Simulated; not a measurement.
According to the unnamed program at the PBEsol level (PAW), Mo in the bcc (W type) structure (Im-3m) relaxes to a = 3.129 Å.

Electronic character: metallic (no gap).

Measured, for comparison: a (Å) 3.141 [static lattice; 0 K; as given in Daniel Mejia-Rodriguez, S. B. Trickey, Physical review. B. (2018), arXiv:1807.09216] against 3.129. The calculation is for a static lattice.

The PBEsol relaxation kept the symmetry of its start. The run is not spin-polarised. Scalar-relativistic: spin–orbit coupling is off unless named, which matters more the heavier the elements.

Potentials: the earlier of the program's two PAW sets. The files were generated under PBE; for other functionals the program regenerates the frozen cores, and for LDA and PBEsol the local potential too.
